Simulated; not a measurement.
A room-temperature photon detector needs heavy atoms to stop the photon, a gap wide enough for low dark current and narrow enough for many carriers.

CdTe serves as the reference. Photon energy 122 keV. Assumed: pair-creation energy 2.8 E_g + 0.6 eV (Klein's empirical rule), Fano factor 0.1, photoelectric stopping ∝ Z⁴ per atom, which holds roughly here since the photon lies above the K edge of every element up to Bi. The spin–orbit shift found at the semilocal level is added to the hybrid gap.

Where the numbers come from: HSE06 gap: HSE06 on the r²SCAN cell, no spin–orbit coupling; spin–orbit shift: r²SCAN, with minus without spin–orbit coupling; Z_eff: fourth root of the mean Z⁴ of the formula; volume per atom: r²SCAN, relaxed cell. The D4 dispersion term is added in values of the rows PtS2, MoSe2, MoS2, WS2 (R3m, hR3), MoTe2, WSe2, SnS2.

Runs started from generated or typed cells of the structure named: PtS2; CdTe; MoSe2; ZnTe; MoS2; MoTe2; SnS2. No claim is made that these are known or stable phases: WS2 (R3m, hR3). Spin–orbit coupling is left out unless named.

```tsv
crystal	HSE06 gap (eV)	spin–orbit shift (eV)	Z_eff	V (Å³/atom)	measured gap (eV)
PtS2 (CdI2 type)	1.35	0.05	59.3	18.94	–
CdTe (zinc blende), reference	1.51	−0.26	50.1	35.25	1.63
MoSe2 (P6₃/mmc)	1.42	−0.01	37.3	20.80	1.09
ZnTe (zinc blende)	2.24	−0.27	44.9	28.56	2.43
MoS2 (R3m)	1.42	−0.01	32.2	18.12	–
WS2 (R3m, hR3)	1.63	−0.14	56.3	18.23	–
MoTe2 (P6₃/mmc)	1.22	−0.01	49.3	25.88	–
WSe2 (P6₃/mmc)	1.53	−0.08	57.4	20.82	1.20
SnS2 (CdI2 type)	2.36	0.00	38.2	23.27	2.18
BaO (rock salt)	3.32	−0.04	47.1	21.30	4.40
```

Model: gap = HSE06 + shift; w = 2.8 E_g + 0.6 eV; pairs = photon energy/w; width = 2.355 √(F w E); stopping per length ∝ Z_eff⁴/V.

### Question
Compute gap estimate, pair energy, pairs, Fano-limited width and relative stopping for SnS2, showing the steps.

### Answer

1. E_g = 2.36 + (0.00) = 2.360 eV
2. w = 2.8 × 2.360 + 0.6 = 7.208 eV
3. pairs: 122000/7.208 = 16900
4. Fano-limited width: 2.355 × √(0.1 × 7.208 × 122000) = 698 eV
5. relative stopping: (38.2/50.1)⁴ × 35.25/23.27 = 0.51

### Question
Put the candidates in order of relative stopping, highest first.

### Answer
The same steps for every row:

```csv
crystal,gap estimate (eV),pair energy (eV),pairs,Fano-limited width (eV),stopping (relative)
PtS2 (CdI2 type),1.400,4.520,27000,553,3.7
"CdTe (zinc blende), reference",1.250,4.100,29800,527,1.00
MoSe2 (P6₃/mmc),1.410,4.548,26800,555,0.52
ZnTe (zinc blende),1.970,6.116,19900,643,0.80
MoS2 (R3m),1.410,4.548,26800,555,0.33
"WS2 (R3m, hR3)",1.490,4.772,25600,568,3.1
MoTe2 (P6₃/mmc),1.210,3.988,30600,519,1.28
WSe2 (P6₃/mmc),1.450,4.660,26200,562,2.9
SnS2 (CdI2 type),2.360,7.208,16900,698,0.51
BaO (rock salt),3.280,9.784,12500,814,1.29
```

Ranking by relative stopping, highest first: PtS2 (3.7 ± 0.74) ≈ WS2 (R3m, hR3) (3.1 ± 0.62) ≈ WSe2 (2.9 ± 0.58), BaO (1.29 ± 0.26) ≈ MoTe2 (1.28 ± 0.26) ≈ CdTe (1.00 ± 0.20) ≈ ZnTe (0.80 ± 0.16), MoSe2 (0.52 ± 0.10) ≈ SnS2 (0.51 ± 0.10), MoS2 (0.33 ± 0.066). The ± follows from allowances picked for this note (volume per atom 1 %, 20 % for the model), carried to first order and added in quadrature, each row's own inputs moving alone; ≈ joins neighbours closer than their two ± added in quadrature. On this figure 3 of 9 candidates do clearly better than the reference.

### Question
How does volume per atom vary with Z_eff across these crystals?

### Answer
The usual expectation is that volume per atom rises with Z_eff (heavy ions are large, which takes back part of the gain in stopping). These rows show no such trend (rank correlation 0.03 over 10 rows); without PtS2 it is 0.23.

Gap estimate, computed minus measured: CdTe −0.38 eV, MoSe2 +0.32 eV, ZnTe −0.46 eV, WSe2 +0.25 eV, SnS2 +0.18 eV, BaO −1.12 eV. The miss passes 2.5 times the allowance (10 % at least for gaps, and where none is set) for MoSe2, BaO; the cause may lie in the method, in the phase or state computed, or in the measured entry.

Only gap estimates over 1.2 eV were drawn, for low dark current. Only the photoelectric part is compared; Compton scattering adds to the stopping, most in the lighter rows, and below a K edge the order can change altogether. Trapping and ion migration, which decide whether charge is collected, are not computed. Where several phases of a formula are at hand, those over 0.1 eV/atom above the lowest were not drawn (by r²SCAN where it compared them, else by the largest value; a layered or molecular lowest phase counts only with a dispersion term); other phases could lie lower still. Values belong to the structures named, which need not be the stable ones; other polymorphs differ. Rows were sampled with a lean to familiar crystals, related or not, whatever their agreement with measurement; tables with many equal figures were not kept. Limits of the draw: gap of 1.2 to 4 eV, Z_eff over 30, shift under 0.8 eV; no phases known only at other temperatures or pressures; no unfamiliar magnets, and cubic perovskites only if shown or known to be stable. As a rule kept out of such tables: 4f compounds, open-shell compounds run without a Hubbard term, cells found unstable in the tests at hand, cells close to a higher symmetry, and runs set to a pressure or over 12 % in volume from the crystal's fullest run. A dash marks a value that is not given here.

A measured value of the kinds listed is shown where the reference table holds a checked lead value of that kind for the structure, not marked there as doubtful, approximate or recalled, whatever its agreement with ours; values from the Materials Project, the COD, web pages and sources after 2024 are not used, and direct gaps only where our runs find the gap direct. Sources of the measured entries: CdTe gap (direct; static lattice; a zero-point shift of 16 meV undone), ZnTe gap (direct; static lattice; a zero-point shift of 40 meV undone), as given in Miglio et al. 2020, arXiv:2011.12765. MoSe2 gap (bulk 2H; room temperature), WSe2 gap (bulk 2H; room temperature), as given in Bastos et al. 2019, arXiv:1903.08112. SnS2 gap (indirect; temperature not stated), as given in Gonzalez et al. 2016, arXiv:1609.04381. BaO gap (temperature not stated), as given in arXiv:2211.14644. Differences from them hold thermal and zero-point effects unless the basis says static lattice.
